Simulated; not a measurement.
System: rock-salt RbCl. Method: PBE0 (plane waves, PAW).

Run with plane-wave cutoff 500 eV, 6×6×6 k mesh, gaussian smearing 0.02 eV, scalar-relativistic PAW data made under PBE.

The cell is the one relaxed with r²SCAN: a = 6.6142 Å, b = 6.6142 Å, c = 6.6142 Å, α = 90.00°, β = 90.00°, γ = 90.00°.

Question: Give the computed band gap.

Answer: 
- band gap: 6.99 eV (on the SCF k mesh)

Measured, for comparison: band gap 8.5 eV (temperature not stated, not corrected to a static lattice, our sources range from 8.29 to 8.50; as tabulated in Aguado et al. (1998), arXiv:cond-mat/9809176).

Note: cell and atoms aren't relaxed at this level (pressure 0.3 GPa).

Spin–orbit coupling is not included.
